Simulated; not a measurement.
# CH3NOS: single points with varied inputs

How do the results and run time of CH3NOS respond when the settings are drawn wide?

Method: the settings change from run to run; program: unnamed code, Gaussian basis.

### Step 1. The relaxed structure

The geometry comes from an earlier relaxation with PBE0-D4 in a triple-zeta def2 set; it is a stationary point, not always the lowest conformer.

SMILES `NC(O)=S`, 7 atoms, charge 0, spin multiplicity 1.

Atoms are counted from 1 here; the program's logs count them from 0.

Bond lengths: N1–C2 1.335 Å, N1–H5 1.002 Å, N1–H6 1.005 Å, C2–O3 1.337 Å, C2–S4 1.647 Å, O3–H7 0.966 Å. Angles: C2–N1–H5 118.9°, C2–N1–H6 120.7°, H5–N1–H6 120.5°, N1–C2–O3 111.1°, N1–C2–S4 125.7°, O3–C2–S4 123.2°, C2–O3–H7 105.9°.

### Step 2. PBE0-DH/def2-SVPD

Set apart from the defaults: charge -1, multiplicity 2, a grid of angular degree 47.

in.yaml reads:

```yaml
crystal:
  periodic: [false, false, false]
  atoms:
    - {symbol: N, position_ang: [-0.454024, 0.918920, -0.119130]}
    - {symbol: C, position_ang: [-0.040709, -0.338697, 0.050981]}
    - {symbol: O, position_ang: [1.290528, -0.425292, -0.043129]}
    - {symbol: S, position_ang: [-1.011294, -1.637826, 0.340406]}
    - {symbol: H, position_ang: [-1.435359, 1.116380, -0.072451]}
    - {symbol: H, position_ang: [0.206558, 1.656373, -0.293168]}
    - {symbol: H, position_ang: [1.505500, -1.357759, 0.090689]}
basis:
  gaussian: {orbitals: def2-SVPD, final_grid: {core_spheres: 20, valence_spheres: 16, degree: 47}}
total_charge: -1
magnetization: {spin_polarized: true, initial_magnetization: 1}
hamiltonian: {xc: {name: PBE0-DH}}
```

Run with:

```bash
> dft run in.yaml --threads 2 --pin off --events-out ev --progress --plain --max-ram 4352MiB
```

Log:

```text
Functional definition: PBE0-DH
  name "PBE0-DH"
  cite "Brémond & Adamo, J. Chem. Phys. 135, 024106 (2011) doi:10.1063/1.3604569"
  cite "Perdew, Burke & Ernzerhof, Phys. Rev. Lett. 77, 3865 (1996) doi:10.1103/PhysRevLett.77.3865"
  parameter a = 1/2
  parameter c = 1/8
  exchange = (1 - a)*pbe_x + a*exact_x
  correlation = (1 - c)*pbe_c + c*(mp2_os + mp2_ss)
1101 factors; integrals over basis functions are off by at most 1.1e-3 eV
mean field evaluation 1: about -15435.3759 eV, gradient 2.3e1 eV
mean field evaluation 2: about -15435.5173 eV, gradient 2.3e1 eV
mean field evaluation 4: about -15438.0628 eV, gradient 2.2e0 eV
mean field evaluation 8: about -15438.0950 eV, gradient 2.7e-1 eV
mean field evaluation 16: about -15438.0962 eV, gradient 6.4e-3 eV
mean field evaluation 32: about -15438.4607 eV, gradient 1.8e-1 eV
mean field -15438.46466688 eV, -567.3531119405 hartree, gradient 3.1e-6 eV, S^2 0.759134; 5 other end points of the search recorded, 0 dependent functions left out
8 core orbitals not correlated: weight in the atoms' cores, before any rotation towards them, 1.000 or more for the frozen orbitals, at most 0.000 for the correlated occupied ones
reference -15438.46468798 eV, -567.3531127161 hartree; 13, 12 occupied and 93, 94 virtual orbitals, 1101 factors
second order -21.89207361 eV of doubles, -0.00000000 eV of singles
Total energy: -15441.20119718 eV, -567.4536775744 hartree
```

Wall time 16 s (2 threads of Arm Neoverse V1, shared host); peak memory 0.34 GiB.

⟨S²⟩ 0.759.

### Step 3. HSE06/cc-pVTZ

Options: density fitting with cc-pVTZ-jkfit.

Edit in.yaml of step 2 so:

```diff
@@ -11,5 +11,3 @@
 basis:
-  gaussian: {orbitals: def2-SVPD, final_grid: {core_spheres: 20, valence_spheres: 16, degree: 47}}
-total_charge: -1
-magnetization: {spin_polarized: true, initial_magnetization: 1}
-hamiltonian: {xc: {name: PBE0-DH}}
+  gaussian: {orbitals: cc-pVTZ, fitting: {mean_field: cc-pVTZ-jkfit}}
+hamiltonian: {xc: {name: HSE06}}
```

The command is unchanged.

Log, cut to the lines that bear on the results:

```text
Functional definition: HSE06
  name "HSE06"
  cite "Heyd, Scuseria & Ernzerhof, J. Chem. Phys. 118, 8207 (2003) doi:10.1063/1.1564060"
  cite "Krukau, Vydrov, Izmaylov & Scuseria, J. Chem. Phys. 125, 224106 (2006) doi:10.1063/1.2404663"
  cite "Heyd & Scuseria, J. Chem. Phys. 120, 7274 (2004) doi:10.1063/1.1668634"
  cite "Ernzerhof & Perdew, J. Chem. Phys. 109, 3313 (1998) doi:10.1063/1.476928"
  cite "Perdew, Burke & Ernzerhof, Phys. Rev. Lett. 77, 3865 (1996) doi:10.1103/PhysRevLett.77.3865"
  parent pbe
[...]
  # The whole range is PBE's own exchange, as in plane waves. The composition of these papers is wPBEh.
[...]
448 factors; integrals over basis functions are off by at most 6.9e-1 eV
448 factors; integrals over basis functions are off by at most 1.8e-7 eV
[...]
mean field -15451.65186161 eV, -567.8377324085 hartree, gradient 1.9e-5 eV, S^2 0.000000; 0 other end points of the search recorded, 0 dependent functions left out
reference -15451.65189203 eV, -567.8377335261 hartree; 20, 20 occupied and 146, 146 virtual orbitals, 448 factors
Total energy: -15451.65189203 eV, -567.8377335261 hartree
```

It took 2.1 s on 2 threads of Arm Neoverse V1, shared host; peak memory 0.28 GiB.

### Step 4. PBEsol/cc-pVTZ

Set apart from the defaults: atoms shaken by 0.15 Å, a grid of angular degree 47, D3(BJ) with three-body dispersion.

in.yaml reads:

```yaml
crystal:
  periodic: [false, false, false]
  atoms:
    - {symbol: N, position_ang: [-0.488793, 0.793689, -0.163242]}
    - {symbol: C, position_ang: [-0.032456, -0.289868, 0.135762]}
    - {symbol: O, position_ang: [1.413401, -0.321056, 0.010519]}
    - {symbol: S, position_ang: [-0.998504, -1.391683, 0.677801]}
    - {symbol: H, position_ang: [-1.262447, 0.993494, 0.144069]}
    - {symbol: H, position_ang: [0.154443, 1.748228, -0.092824]}
    - {symbol: H, position_ang: [1.542563, -1.450901, -0.249173]}
basis:
  gaussian: {orbitals: cc-pVTZ, final_grid: {core_spheres: 20, valence_spheres: 16, degree: 47}}
hamiltonian: {xc: {name: PBEsol}, dispersion: d3bjatm}
```

Launched as before.

Log:

```text
Functional definition: PBEsol
  name "PBEsol"
  cite "Perdew et al., Phys. Rev. Lett. 100, 136406 (2008) doi:10.1103/PhysRevLett.100.136406"
  cite "Perdew, Burke & Ernzerhof, Phys. Rev. Lett. 77, 3865 (1996) doi:10.1103/PhysRevLett.77.3865"
  parent pbesol
  exchange = pbesol_x
  correlation = pbesol_c
954 factors; their error is unknown
mean field evaluation 1: about -15402.7164 eV, gradient 7.9e1 eV
mean field evaluation 2: about -15364.9082 eV, gradient 1.5e2 eV
mean field evaluation 4: about -15413.5254 eV, gradient 1.9e1 eV
mean field evaluation 8: about -15414.4012 eV, gradient 2.5e-1 eV
mean field evaluation 16: about -15414.3715 eV, gradient 2.1e-4 eV
mean field -15414.37153233 eV, -566.4677055768 hartree, gradient 7.7e-5 eV, S^2 0.000000; 0 other end points of the search recorded, 0 dependent functions left out
reference -15414.37156293 eV, -566.4677067012 hartree; 20, 20 occupied and 146, 146 virtual orbitals, 954 factors
Total energy: -15414.41948036 eV, -566.4694676345 hartree
```

Run time: 3 s. Hardware: 2 threads of Arm Neoverse V1, shared host.

### Step 5. wPBEh/cc-pVTZ

Options: atoms shaken by 0.08 Å, density fitting with cc-pVTZ-jkfit, finite nuclei.

in.yaml reads:

```yaml
crystal:
  periodic: [false, false, false]
  atoms:
    - {symbol: N, position_ang: [-0.424000, 0.870779, -0.134818]}
    - {symbol: C, position_ang: [0.064846, -0.330308, 0.005467]}
    - {symbol: O, position_ang: [1.271235, -0.310678, 0.058785]}
    - {symbol: S, position_ang: [-0.997858, -1.715485, 0.424932]}
    - {symbol: H, position_ang: [-1.551075, 1.324751, -0.163765]}
    - {symbol: H, position_ang: [0.107719, 1.676360, -0.352947]}
    - {symbol: H, position_ang: [1.550350, -1.403249, 0.114104]}
basis:
  gaussian: {orbitals: cc-pVTZ, fitting: {mean_field: cc-pVTZ-jkfit}, nuclear_model: gaussian}
hamiltonian: {xc: {name: wPBEh}}
output: {forces: true}
```

Launched as before.

Log, cut to the lines that bear on the results:

```text
Functional definition: wPBEh
  name "wPBEh"
  cite "Heyd, Scuseria & Ernzerhof, J. Chem. Phys. 118, 8207 (2003) doi:10.1063/1.1564060"
  cite "Krukau, Vydrov, Izmaylov & Scuseria, J. Chem. Phys. 125, 224106 (2006) doi:10.1063/1.2404663"
  cite "Heyd & Scuseria, J. Chem. Phys. 120, 7274 (2004) doi:10.1063/1.1668634"
  cite "Ernzerhof & Perdew, J. Chem. Phys. 109, 3313 (1998) doi:10.1063/1.476928"
  cite "Perdew, Burke & Ernzerhof, Phys. Rev. Lett. 77, 3865 (1996) doi:10.1103/PhysRevLett.77.3865"
  parent pbe
[...]
448 factors; integrals over basis functions are off by at most 7.1e-1 eV
448 factors; integrals over basis functions are off by at most 1.8e-7 eV
[...]
mean field -15450.74724724 eV, -567.8044884433 hartree, gradient 8.3e-5 eV, S^2 0.000000; 0 other end points of the search recorded, 0 dependent functions left out
[...]
reference -15450.74727797 eV, -567.8044895727 hartree; 20, 20 occupied and 146, 146 virtual orbitals, 448 factors
Total energy: -15450.74727797 eV, -567.8044895727 hartree
Atom 0 at    -0.424000     0.870779    -0.134818 Å, force    -6.460559     4.550354    -0.820005 eV/Å
Atom 1 at     0.064846    -0.330308     0.005467 Å, force    -8.777135    -2.032729     1.732769 eV/Å
Atom 2 at     1.271235    -0.310678     0.058785 Å, force     8.398233    -5.372141    -0.085676 eV/Å
Atom 3 at    -0.997858    -1.715485     0.424932 Å, force     2.006266     1.772094    -1.024417 eV/Å
Atom 4 at    -1.551075     1.324751    -0.163765 Å, force     4.446502    -3.249138     0.324034 eV/Å
Atom 5 at     0.107719     1.676360    -0.352947 Å, force     1.382341     0.186362    -0.114536 eV/Å
Atom 6 at     1.550350    -1.403249     0.114104 Å, force    -0.995647     4.145198    -0.012169 eV/Å
Dipole moment:     0.401105     0.836727    -0.248740 e Å
```

Run time: 2.7 s. Hardware: 2 threads of Arm Neoverse V1, shared host; peak memory 0.28 GiB.

Largest force 9.970 eV/Å, dipole 4.61 D.

### Step 6. PBEsol/cc-pVDZ

This run has a point charge of 1.00 e beside it.

in.yaml reads:

```yaml
crystal:
  periodic: [false, false, false]
  atoms:
    - {symbol: N, position_ang: [-0.454024, 0.918920, -0.119130]}
    - {symbol: C, position_ang: [-0.040709, -0.338697, 0.050981]}
    - {symbol: O, position_ang: [1.290528, -0.425292, -0.043129]}
    - {symbol: S, position_ang: [-1.011294, -1.637826, 0.340406]}
    - {symbol: H, position_ang: [-1.435359, 1.116380, -0.072451]}
    - {symbol: H, position_ang: [0.206558, 1.656373, -0.293168]}
    - {symbol: H, position_ang: [1.505500, -1.357759, 0.090689]}
basis:
  gaussian: {orbitals: cc-pVDZ, point_charges: [{charge: 1.00, position_ang: [5.132, 0.957, 0.949]}]}
hamiltonian: {xc: {name: PBEsol}}
output: {forces: true}
```

The command is unchanged.

Log, cut to the lines that bear on the results:

```text
Functional definition: PBEsol
  name "PBEsol"
  cite "Perdew et al., Phys. Rev. Lett. 100, 136406 (2008) doi:10.1103/PhysRevLett.100.136406"
  cite "Perdew, Burke & Ernzerhof, Phys. Rev. Lett. 77, 3865 (1996) doi:10.1103/PhysRevLett.77.3865"
  parent pbesol
[...]
938 factors; their error is unknown
[...]
mean field -15415.11030942 eV, -566.4948551342 hartree, gradient 1.1e-5 eV, S^2 0.000000; 0 other end points of the search recorded, 0 dependent functions left out
[...]
reference -15415.11033653 eV, -566.4948561304 hartree; 20, 20 occupied and 55, 55 virtual orbitals, 938 factors
Total energy: -15415.11033653 eV, -566.4948561304 hartree
Atom 0 at    -0.454024     0.918920    -0.119130 Å, force     0.142142     0.015671     0.032156 eV/Å
Atom 1 at    -0.040709    -0.338697     0.050981 Å, force    -0.661728    -0.313666     0.084845 eV/Å
Atom 2 at     1.290528    -0.425292    -0.043129 Å, force     1.349391     1.030378    -0.161010 eV/Å
Atom 3 at    -1.011294    -1.637826     0.340406 Å, force    -0.251198    -0.502250     0.121409 eV/Å
Atom 4 at    -1.435359     1.116380    -0.072451 Å, force    -0.830107     0.172676     0.023489 eV/Å
Atom 5 at     0.206558     1.656373    -0.293168 Å, force     0.424513     0.607489    -0.185814 eV/Å
Atom 6 at     1.505500    -1.357759     0.090689 Å, force    -0.144116    -0.992871     0.086667 eV/Å
Dipole moment:     0.087657     0.583488    -0.125045 e Å
```

Run time: 0.95 s. Hardware: 2 threads of Arm Neoverse V1, shared host.

Largest force 1.705 eV/Å, dipole 2.90 D.

### Step 7. B2GP-PLYP/def2-mTZVPP

This run has the search for lower states set to light.

Edit in.yaml of step 6 so:

```diff
@@ -11,4 +11,5 @@
 basis:
-  gaussian: {orbitals: cc-pVDZ, point_charges: [{charge: 1.00, position_ang: [5.132, 0.957, 0.949]}]}
-hamiltonian: {xc: {name: PBEsol}}
+  gaussian: {orbitals: def2-mTZVPP}
+hamiltonian: {xc: {name: B2GP-PLYP}}
+scf: {lower_state_search: light}
 output: {forces: true}
```

Same command.

Log, cut to the lines that bear on the results:

```text
Functional definition: B2GP-PLYP
  name "B2GP-PLYP"
  cite "Karton, Tarnopolsky, Lamère, Schatz & Martin, J. Phys. Chem. A 112, 12868 (2008) doi:10.1021/jp801805p"
  cite "Becke, Phys. Rev. A 38, 3098 (1988) doi:10.1103/PhysRevA.38.3098"
  cite "Lee, Yang & Parr, Phys. Rev. B 37, 785 (1988) doi:10.1103/PhysRevB.37.785"
[...]
991 factors; integrals over basis functions are off by at most 1.5e-3 eV
[...]
mean field -15442.87774525 eV, -567.5152895795 hartree, gradient 3.3e-6 eV, S^2 0.000000; 0 other end points of the search recorded, 0 dependent functions left out
8 core orbitals not correlated: weight in the atoms' cores, before any rotation towards them, 1.000 or more for the frozen orbitals, at most 0.000 for the correlated occupied ones
reference -15442.87784020 eV, -567.5152930689 hartree; 12, 12 occupied and 89, 89 virtual orbitals, 991 factors
second order -21.30306912 eV of doubles, -0.00000000 eV of singles
[...]
Total energy: -15450.54694509 eV, -567.7971274751 hartree
Atom 0 at    -0.454024     0.918920    -0.119130 Å, force    -0.068396     0.250860    -0.035499 eV/Å
Atom 1 at    -0.040709    -0.338697     0.050981 Å, force    -0.063869     0.151529    -0.019296 eV/Å
Atom 2 at     1.290528    -0.425292    -0.043129 Å, force     0.376409    -0.022778    -0.026669 eV/Å
Atom 3 at    -1.011294    -1.637826     0.340406 Å, force    -0.302708    -0.375022     0.085276 eV/Å
Atom 4 at    -1.435359     1.116380    -0.072451 Å, force     0.019993     0.020708    -0.004661 eV/Å
Atom 5 at     0.206558     1.656373    -0.293168 Å, force    -0.028192    -0.013447     0.004411 eV/Å
Atom 6 at     1.505500    -1.357759     0.090689 Å, force     0.066763    -0.011850    -0.003562 eV/Å
Dipole moment:     0.246199     0.619818    -0.120976 e Å
```

It took 6 s on 2 threads of Arm Neoverse V1, shared host; peak memory 0.25 GiB.

Largest force 0.489 eV/Å, dipole 3.26 D.

### Step 8. B2GP-PLYP/6-31++G**

Options: charge -1, multiplicity 2, density fitting with def2-universal-jkfit, relativity set to scalar.

Edit in.yaml of step 7 so:

```diff
@@ -11,5 +11,6 @@
 basis:
-  gaussian: {orbitals: def2-mTZVPP}
-hamiltonian: {xc: {name: B2GP-PLYP}}
-scf: {lower_state_search: light}
+  gaussian: {orbitals: "6-31++G**", fitting: {mean_field: def2-universal-jkfit}}
+total_charge: -1
+magnetization: {spin_polarized: true, initial_magnetization: 1}
+hamiltonian: {xc: {name: B2GP-PLYP}, pseudopotentials: {relativity: scalar}}
 output: {forces: true}
```

The command is unchanged.

Log, cut to the lines that bear on the results:

```text
Functional definition: B2GP-PLYP
  name "B2GP-PLYP"
  cite "Karton, Tarnopolsky, Lamère, Schatz & Martin, J. Phys. Chem. A 112, 12868 (2008) doi:10.1021/jp801805p"
  cite "Becke, Phys. Rev. A 38, 3098 (1988) doi:10.1103/PhysRevA.38.3098"
  cite "Lee, Yang & Parr, Phys. Rev. B 37, 785 (1988) doi:10.1103/PhysRevB.37.785"
[...]
411 factors; integrals over basis functions are off by at most 1.3e-1 eV
[...]
mean field -15468.85618163 eV, -568.4699795078 hartree, gradient 6.8e-6 eV, S^2 0.750242; 4 other end points of the search recorded, 0 dependent functions left out
8 core orbitals not correlated: weight in the atoms' cores, before any rotation towards them, 1.000 or more for the frozen orbitals, at most 0.000 for the correlated occupied ones
reference -15468.85627732 eV, -568.4699830240 hartree; 13, 12 occupied and 77, 78 virtual orbitals, 411 factors
second order -19.64176220 eV of doubles, -0.00000000 eV of singles
[...]
Total energy: -15475.92731171 eV, -568.7298387450 hartree
Relativity: scalar
Atom 0 at    -0.454024     0.918920    -0.119130 Å, force     0.126265    -0.666932     0.098348 eV/Å
Atom 1 at    -0.040709    -0.338697     0.050981 Å, force    -0.077182     1.093963    -0.170553 eV/Å
Atom 2 at     1.290528    -0.425292    -0.043129 Å, force     0.452543    -0.014508    -0.034245 eV/Å
Atom 3 at    -1.011294    -1.637826     0.340406 Å, force    -0.495395    -0.835890     0.175591 eV/Å
Atom 4 at    -1.435359     1.116380    -0.072451 Å, force    -0.399272     0.282283    -0.013646 eV/Å
Atom 5 at     0.206558     1.656373    -0.293168 Å, force     0.189415     0.415333    -0.083277 eV/Å
Atom 6 at     1.505500    -1.357759     0.090689 Å, force     0.203626    -0.274250     0.027782 eV/Å
Dipole moment:     0.147850    -1.350009     0.207768 e Å
```

Run time: 9.5 s. Hardware: 2 threads of Arm Neoverse V1, shared host.

Largest force 1.110 eV/Å, ⟨S²⟩ 0.750.

### Step 9. SVWN5/cc-pVTZ

This run has a grid of angular degree 23.

Edit in.yaml of step 8 so:

```diff
@@ -11,6 +11,3 @@
 basis:
-  gaussian: {orbitals: "6-31++G**", fitting: {mean_field: def2-universal-jkfit}}
-total_charge: -1
-magnetization: {spin_polarized: true, initial_magnetization: 1}
-hamiltonian: {xc: {name: B2GP-PLYP}, pseudopotentials: {relativity: scalar}}
-output: {forces: true}
+  gaussian: {orbitals: cc-pVTZ, final_grid: {core_spheres: 8, valence_spheres: 7, degree: 23}}
+hamiltonian: {xc: {name: SVWN5}}
```

Same command.

Log:

```text
Functional definition: SVWN5
  name "SVWN5"
  cite "Dirac, Proc. Camb. Phil. Soc. 26, 376 (1930) doi:10.1017/S0305004100016108"
  cite "Slater, Phys. Rev. 81, 385 (1951) doi:10.1103/PhysRev.81.385"
  cite "Vosko, Wilk & Nusair, Can. J. Phys. 58, 1200 (1980) doi:10.1139/p80-159"
  exchange = slater_x
  correlation = vwn5_c
954 factors; their error is unknown
mean field evaluation 1: about -15377.9080 eV, gradient 7.5e1 eV
mean field evaluation 2: about -15349.7197 eV, gradient 1.3e2 eV
mean field evaluation 4: about -15387.3747 eV, gradient 1.4e1 eV
mean field evaluation 8: about -15387.8912 eV, gradient 2.0e-1 eV
mean field evaluation 16: about -15387.8705 eV, gradient 4.0e-5 eV
mean field -15387.87053042 eV, -565.4938117197 hartree, gradient 7.3e-5 eV, S^2 0.000000; 0 other end points of the search recorded, 0 dependent functions left out
reference -15387.87056455 eV, -565.4938129740 hartree; 20, 20 occupied and 146, 146 virtual orbitals, 954 factors
Total energy: -15387.87056455 eV, -565.4938129740 hartree
```

Wall time 0.7 s (2 threads of Arm Neoverse V1, shared host).

### Step 10. LC-wPBE/STO-3G

Edit in.yaml of step 9 so:

```diff
@@ -11,3 +11,3 @@
 basis:
-  gaussian: {orbitals: cc-pVTZ, final_grid: {core_spheres: 8, valence_spheres: 7, degree: 23}}
-hamiltonian: {xc: {name: SVWN5}}
+  gaussian: {orbitals: STO-3G}
+hamiltonian: {xc: {name: LC-wPBE}}
```

The command is unchanged.

Log, cut to the lines that bear on the results:

```text
Functional definition: LC-wPBE
  name "LC-wPBE"
  cite "Vydrov & Scuseria, J. Chem. Phys. 125, 234109 (2006) doi:10.1063/1.2409292"
  cite "Heyd & Scuseria, J. Chem. Phys. 120, 7274 (2004) doi:10.1063/1.1668634"
  cite "Ernzerhof & Perdew, J. Chem. Phys. 109, 3313 (1998) doi:10.1063/1.476928"
  cite "Perdew, Burke & Ernzerhof, Phys. Rev. Lett. 77, 3865 (1996) doi:10.1103/PhysRevLett.77.3865"
  parent pbe
[...]
351 factors; integrals over basis functions are off by at most 5.3e-5 eV
147 factors; integrals over basis functions are off by at most 3.0e-6 eV
[...]
mean field -15269.36591144 eV, -561.1388472976 hartree, gradient 1.5e-5 eV, S^2 0.000000; 0 other end points of the search recorded, 0 dependent functions left out
reference -15269.36591145 eV, -561.1388472978 hartree; 20, 20 occupied and 7, 7 virtual orbitals, 351 factors
Total energy: -15269.36591145 eV, -561.1388472978 hartree
```

Run time: 0.55 s. Hardware: 2 threads of Arm Neoverse V1, shared host.

### Step 11. All runs side by side

```csv
level,charge,multiplicity,geometry,functions,energy (eV),time
PBE0-DH/def2-SVPD,-1,2,relaxed,114,-15441.201,16 s
HSE06/cc-pVTZ,0,1,relaxed,166,-15451.652,2.1 s
PBEsol/cc-pVTZ,0,1,shaken,166,-15414.419,3 s
wPBEh/cc-pVTZ,0,1,shaken,166,-15450.747,2.7 s
PBEsol/cc-pVDZ,0,1,"relaxed, point charge",75,-15415.110,0.95 s
B2GP-PLYP/def2-mTZVPP,0,1,relaxed,109,-15450.547,6 s
B2GP-PLYP/6-31++G**,-1,2,relaxed,98,-15475.927,9.5 s
SVWN5/cc-pVTZ,0,1,relaxed,166,-15387.871,0.7 s
LC-wPBE/STO-3G,0,1,relaxed,27,-15269.366,0.55 s
```

### Step 12. Outcome

| quantity | value |
| --- | --- |
| runs | 9 |
| quickest | LC-wPBE/STO-3G, 0.55 s |
| slowest | PBE0-DH/def2-SVPD, 16 s |
| spread of total energies, same state and geometry | 182.3 eV |

In words: PBE0-DH/def2-SVPD took 29 times as long as LC-wPBE/STO-3G. The jobs differ in tasks and options as well as level. The totals spread over 182 eV; they can't be compared across methods or bases. At the PBE0-D4/def2-TZVP geometry and in the same state, runs without warnings or point charges leave forces up to 0.49 eV/Å (B2GP-PLYP/def2-mTZVPP), against 10.0 eV/Å where the atoms were moved.
